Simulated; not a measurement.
# BeH (doublet): wave-function methods side by side, STO-3G

Aim: climb from Hartree-Fock through coupled cluster and multireference methods for BeH (doublet) at one geometry and basis, and see what each rung misses.

Method: STO-3G, core rule «outside noble gas», up to 1 orbitals frozen; program: unnamed code, Gaussian basis.

Plan: UHF; CCSD(T) on ROHF; CCSD(T) on UHF; BCCD(T) on ROHF; CISD; CCSDT on ROHF; CCSDT on UHF; CASSCF and MRCISD+Q, 3 electrons in 5 orbitals; CASSCF and NEVPT4(SD), 3 electrons in 5 orbitals; CASSCF and NEVPT2, 3 electrons in 5 orbitals; Full CI.

45 further runs of the same task are left out: 3 for a known fault of the program, 1 for a mislabelled method, 41 set aside as unsound or not needed.

**1. What is computed**

The geometry is an MP2(full)/6-31G* stationary point (not a proven minimum).

2 atoms, charge 0, spin multiplicity 2.

Atoms are counted from 1 here; the program's logs count them from 0.

Bond lengths: Be1–H2 1.348 Å.

In the tables R marks a restricted open-shell determinant and U an unrestricted one; 'valence' is the active space of 3 electrons in 5 orbitals; energies count from the table's Hartree-Fock row.

**2. UHF**

Input file in.yaml:

```yaml
crystal:
  periodic: [false, false, false]
  atoms:
    - {symbol: Be, position_ang: [0.000000, 0.000000, 0.000000]}
    - {symbol: H, position_ang: [0.000000, 0.000000, 1.348270]}
basis:
  gaussian: {orbitals: STO-3G}
magnetization: {spin_polarized: true, initial_magnetization: 1}
hamiltonian: {xc: hf}
output: {orbitals: {seedname: orbitals}}
```

Run with:

```console
$ dft run in.yaml --threads 1 --pin off --events-out ev --progress --plain --max-ram 2502MiB
```

Output:

```text
Functional definition: HF
  name "HF"
  cite "Fock, Z. Phys. 61, 126 (1930) doi:10.1007/BF01340294"
  parent pbe
  exchange = exact_x
  correlation = 0
69 factors; integrals over basis functions are off by at most 1.8e-3 eV
mean field evaluation 1: about -405.1686 eV, gradient 6.3e0 eV
mean field evaluation 2: about -405.2527 eV, gradient 6.5e0 eV
mean field evaluation 4: about -406.3484 eV, gradient 1.1e0 eV
mean field evaluation 8: about -406.3879 eV, gradient 1.3e-1 eV
mean field -406.38830132 eV, -14.9344946137 hartree, gradient 3.2e-6 eV, S^2 0.751347; 0 other end points of the search recorded, 0 dependent functions left out
reference -406.38830132 eV, -14.9344946137 hartree; 3, 2 occupied and 3, 4 virtual orbitals, 69 factors
Total energy: -406.38830132 eV, -14.9344946137 hartree
```

Wall time 0.09 s (1 thread of AMD EPYC 9R45, shared host).

From the report: ⟨S²⟩ of the determinant 0.751 (pure doublet: 0.75).

**3. CCSD(T) on ROHF**

Input file in.yaml:

```yaml
crystal:
  periodic: [false, false, false]
  atoms:
    - {symbol: Be, position_ang: [0.000000, 0.000000, 0.000000]}
    - {symbol: H, position_ang: [0.000000, 0.000000, 1.348270]}
basis:
  gaussian: {orbitals: STO-3G}
magnetization: {spin_polarized: false, initial_magnetization: 1}
correlation: {method: ccsd_t, electrons: outside_noble_gas}
```

Launched as before.

Output:

```text
Functional definition: HF
  name "HF"
  cite "Fock, Z. Phys. 61, 126 (1930) doi:10.1007/BF01340294"
  parent pbe
  exchange = exact_x
  correlation = 0
69 factors; integrals over basis functions are off by at most 1.8e-3 eV
mean field evaluation 1: about -405.2898 eV, gradient 4.9e0 eV
mean field evaluation 2: about -405.3836 eV, gradient 5.1e0 eV
mean field evaluation 4: about -406.3017 eV, gradient 2.2e0 eV
mean field evaluation 8: about -406.3808 eV, gradient 1.8e-4 eV
mean field evaluation 16: about -406.3795 eV, gradient 3.5e-1 eV
mean field evaluation 32: about -403.0355 eV, gradient 1.0e-1 eV
mean field -406.38083231 eV, -14.9342201327 hartree, gradient 7.6e-6 eV, S^2 0.750000; 1 other end points of the search recorded, 0 dependent functions left out
determinant -406.38083231 eV, -14.9342201327 hartree, with singles and doubles -406.97474318 eV, -14.9560459546 hartree
determinant -403.03567595 eV, -14.8112879037 hartree, with singles and doubles -403.85570302 eV, -14.8414233426 hartree
1 core orbitals not correlated: weight in the atoms' cores, before any rotation towards them, 1.000 or more for the frozen orbitals, at most 0.000 for the correlated occupied ones
reference -406.38083231 eV, -14.9342201327 hartree; 2, 1 occupied and 3, 4 virtual orbitals, 69 factors
second order -0.34981108 eV of doubles, -0.00266153 eV of singles
cycle   1  -0.59410491 eV  change   -1.9e-4 eV  update   1.3e-4
cycle   2  -0.59432086 eV  change   -2.2e-4 eV  update   8.2e-5
cycle   3  -0.59434584 eV  change   -2.5e-5 eV  update   2.9e-5
cycle   4  -0.59435545 eV  change   -9.6e-6 eV  update   5.6e-6
cycle   5  -0.59435956 eV  change   -4.1e-6 eV  update   1.4e-6
cycle   6  -0.59436022 eV  change   -6.6e-7 eV  update   1.7e-7
perturbative correction -0.00800811 eV, -0.0002942927 hartree
Total energy: -406.98320064 eV, -14.9563567605 hartree
```

Wall time 0.15 s (1 thread of AMD EPYC 9R45, shared host).

From the report: correlation -0.6024 eV; T1 0.022; largest double amplitude 0.08.

**4. CCSD(T) on UHF**

in.yaml, as its differences from that of step 3:

```diff
@@ -7,3 +7,3 @@
   gaussian: {orbitals: STO-3G}
-magnetization: {spin_polarized: false, initial_magnetization: 1}
+magnetization: {spin_polarized: true, initial_magnetization: 1}
 correlation: {method: ccsd_t, electrons: outside_noble_gas}
```

Launched as before.

Output:

```text
Functional definition: HF
  name "HF"
  cite "Fock, Z. Phys. 61, 126 (1930) doi:10.1007/BF01340294"
  parent pbe
  exchange = exact_x
  correlation = 0
69 factors; integrals over basis functions are off by at most 1.8e-3 eV
mean field evaluation 1: about -405.1686 eV, gradient 6.3e0 eV
mean field evaluation 2: about -405.2527 eV, gradient 6.5e0 eV
mean field evaluation 4: about -406.3484 eV, gradient 1.1e0 eV
mean field evaluation 8: about -406.3879 eV, gradient 1.3e-1 eV
mean field evaluation 16: about -406.2262 eV, gradient 4.9e-1 eV
mean field evaluation 32: about -403.0113 eV, gradient 2.6e0 eV
mean field -406.38830132 eV, -14.9344946137 hartree, gradient 4.0e-6 eV, S^2 0.751347; 1 other end points of the search recorded, 0 dependent functions left out
determinant -406.38830132 eV, -14.9344946137 hartree, with singles and doubles -406.97635053 eV, -14.9561050234 hartree
determinant -403.24965850 eV, -14.8191516174 hartree, with singles and doubles -403.86423510 eV, -14.8417368908 hartree
1 core orbitals not correlated: weight in the atoms' cores, before any rotation towards them, 1.000 or more for the frozen orbitals, at most 0.000 for the correlated occupied ones
reference -406.38830132 eV, -14.9344946137 hartree; 2, 1 occupied and 3, 4 virtual orbitals, 69 factors
second order -0.35047761 eV of doubles, -0.00000000 eV of singles
cycle   1  -0.58823349 eV  change   -1.8e-4 eV  update   1.1e-4
cycle   2  -0.58843250 eV  change   -2.0e-4 eV  update   7.2e-5
cycle   3  -0.58844054 eV  change   -8.0e-6 eV  update   2.4e-5
cycle   4  -0.58844953 eV  change   -9.0e-6 eV  update   5.6e-6
cycle   5  -0.58845339 eV  change   -3.9e-6 eV  update   1.4e-6
cycle   6  -0.58845405 eV  change   -6.6e-7 eV  update   1.8e-7
perturbative correction -0.00710779 eV, -0.0002612066 hartree
Total energy: -406.98386317 eV, -14.9563811078 hartree
```

Wall time 0.15 s (1 thread of AMD EPYC 9R45, shared host).

From the report: ⟨S²⟩ of the determinant 0.751 (pure doublet: 0.75); correlation -0.5956 eV; T1 0.017; largest double amplitude 0.08.

**5. BCCD(T) on ROHF**

Input file in.yaml:

```yaml
crystal:
  periodic: [false, false, false]
  atoms:
    - {symbol: Be, position_ang: [0.000000, 0.000000, 0.000000]}
    - {symbol: H, position_ang: [0.000000, 0.000000, 1.348270]}
basis:
  gaussian: {orbitals: STO-3G}
magnetization: {spin_polarized: false, initial_magnetization: 1}
correlation: {method: bccd_t, electrons: outside_noble_gas}
```

The command is unchanged.

Output:

```text
Functional definition: HF
  name "HF"
  cite "Fock, Z. Phys. 61, 126 (1930) doi:10.1007/BF01340294"
  parent pbe
  exchange = exact_x
  correlation = 0
69 factors; integrals over basis functions are off by at most 1.8e-3 eV
mean field evaluation 1: about -405.2898 eV, gradient 4.9e0 eV
mean field evaluation 2: about -405.3836 eV, gradient 5.1e0 eV
mean field evaluation 4: about -406.3017 eV, gradient 2.2e0 eV
mean field evaluation 8: about -406.3808 eV, gradient 1.8e-4 eV
mean field evaluation 16: about -406.3795 eV, gradient 3.5e-1 eV
mean field evaluation 32: about -403.0355 eV, gradient 1.0e-1 eV
mean field -406.38083231 eV, -14.9342201327 hartree, gradient 7.6e-6 eV, S^2 0.750000; 1 other end points of the search recorded, 0 dependent functions left out
determinant -406.38083231 eV, -14.9342201327 hartree, with singles and doubles -406.97474318 eV, -14.9560459546 hartree
determinant -403.03567595 eV, -14.8112879037 hartree, with singles and doubles -403.85570302 eV, -14.8414233426 hartree
1 core orbitals not correlated: weight in the atoms' cores, before any rotation towards them, 1.000 or more for the frozen orbitals, at most 0.000 for the correlated occupied ones
reference -406.38083231 eV, -14.9342201327 hartree; 2, 1 occupied and 3, 4 virtual orbitals, 69 factors
second order -0.34981108 eV of doubles, -0.00266153 eV of singles
cycle   1  -0.59605628 eV  change   -2.1e-3 eV  update   2.7e-3
cycle   2  -0.59576338 eV  change    2.9e-4 eV  update   1.3e-3
cycle   3  -0.59585329 eV  change   -9.0e-5 eV  update   5.2e-4
cycle   4  -0.59622661 eV  change   -3.7e-4 eV  update   1.5e-4
cycle   5  -0.59627325 eV  change   -4.7e-5 eV  update   3.2e-5
cycle   6  -0.59628363 eV  change   -1.0e-5 eV  update   8.8e-6
cycle   7  -0.59628065 eV  change    3.0e-6 eV  update   1.2e-6
perturbative correction -0.00682868 eV, -0.0002509493 hartree
Total energy: -406.98394164 eV, -14.9563839916 hartree
```

Run time: 0.18 s. Hardware: 1 thread of AMD EPYC 9R45, shared host.

From the report: correlation -0.6031 eV; largest double amplitude 0.08.

**6. CISD**

in.yaml, as its differences from that of step 5:

```diff
@@ -8,2 +8,2 @@
 magnetization: {spin_polarized: false, initial_magnetization: 1}
-correlation: {method: bccd_t, electrons: outside_noble_gas}
+correlation: {active_space: {ras: {orbitals: [1, 1, 3], electrons: 3, max_holes: 2, max_particles: 2}, fixed_orbitals: true}}
```

The command is unchanged.

Output:

```text
Functional definition: HF
  name "HF"
  cite "Fock, Z. Phys. 61, 126 (1930) doi:10.1007/BF01340294"
  parent pbe
  exchange = exact_x
  correlation = 0
69 factors; integrals over basis functions are off by at most 1.8e-3 eV
mean field evaluation 1: about -405.2898 eV, gradient 4.9e0 eV
mean field evaluation 2: about -405.3836 eV, gradient 5.1e0 eV
mean field evaluation 4: about -406.3017 eV, gradient 2.2e0 eV
mean field evaluation 8: about -406.3808 eV, gradient 1.8e-4 eV
mean field -406.38083231 eV, -14.9342201327 hartree, gradient 7.6e-6 eV, S^2 0.750000; 0 other end points of the search recorded, 0 dependent functions left out
reference -406.38083231 eV, -14.9342201327 hartree; 3, 2 occupied and 3, 4 virtual orbitals, 69 factors
state -406.97395401 eV, -14.9560169532 hartree
Total energy: -406.97395401 eV, -14.9560169532 hartree
```

Wall time 0.06 s (1 thread of AMD EPYC 9R45, shared host).

From the report: 13 determinants.

**7. CCSDT on ROHF**

in.yaml, as its differences from that of step 6:

```diff
@@ -8,2 +8,2 @@
 magnetization: {spin_polarized: false, initial_magnetization: 1}
-correlation: {active_space: {ras: {orbitals: [1, 1, 3], electrons: 3, max_holes: 2, max_particles: 2}, fixed_orbitals: true}}
+correlation: {method: ccsdt, electrons: outside_noble_gas}
```

The command is unchanged.

Output:

```text
Functional definition: HF
  name "HF"
  cite "Fock, Z. Phys. 61, 126 (1930) doi:10.1007/BF01340294"
  parent pbe
  exchange = exact_x
  correlation = 0
77 factors; integrals over basis functions are off by at most 2.7e-8 eV
mean field evaluation 1: about -405.4212 eV, gradient 5.0e0 eV
mean field evaluation 2: about -405.4182 eV, gradient 5.0e0 eV
mean field evaluation 4: about -406.3189 eV, gradient 1.9e0 eV
mean field evaluation 8: about -406.3808 eV, gradient 5.4e-5 eV
mean field evaluation 16: about -406.3808 eV, gradient 7.6e-2 eV
mean field evaluation 32: about -398.4707 eV, gradient 2.0e-3 eV
mean field -406.38080837 eV, -14.9342192526 hartree, gradient 1.0e-6 eV, S^2 0.750000; 1 other end points of the search recorded, 0 dependent functions left out
determinant -406.38080837 eV, -14.9342192526 hartree, with singles and doubles -406.97474377 eV, -14.9560459760 hartree
determinant -403.03620230 eV, -14.8113072466 hartree, with singles and doubles -403.85585791 eV, -14.8414290347 hartree
1 core orbitals not correlated: weight in the atoms' cores, before any rotation towards them, 1.000 or more for the frozen orbitals, at most 0.000 for the correlated occupied ones
reference -406.38080837 eV, -14.9342192526 hartree; 2, 1 occupied and 3, 4 virtual orbitals, 77 factors
second order -0.34986602 eV of doubles, -0.00266242 eV of singles
cycle   1  -0.48225846 eV  change   -1.3e-1 eV  update   3.7e-2
cycle   2  -0.58407970 eV  change   -1.0e-1 eV  update   2.2e-2
cycle   3  -0.60728682 eV  change   -2.3e-2 eV  update   9.5e-3
cycle   4  -0.60987186 eV  change   -2.6e-3 eV  update   1.9e-3
cycle   5  -0.60856211 eV  change    1.3e-3 eV  update   6.2e-4
cycle   6  -0.60922446 eV  change   -6.6e-4 eV  update   1.5e-4
cycle   7  -0.60897666 eV  change    2.5e-4 eV  update   3.5e-5
cycle   8  -0.60909342 eV  change   -1.2e-4 eV  update   1.7e-5
cycle   9  -0.60907921 eV  change    1.4e-5 eV  update   3.6e-6
cycle  10  -0.60907292 eV  change    6.3e-6 eV  update   1.1e-6
cycle  11  -0.60907286 eV  change    5.5e-8 eV  update   3.5e-8
Total energy: -406.98988123 eV, -14.9566022676 hartree
```

It took 0.36 s on 1 thread of AMD EPYC 9R45, shared host.

From the report: correlation -0.6091 eV; T1 0.024; largest double amplitude 0.08.

(Continued in part 2 of 2.)
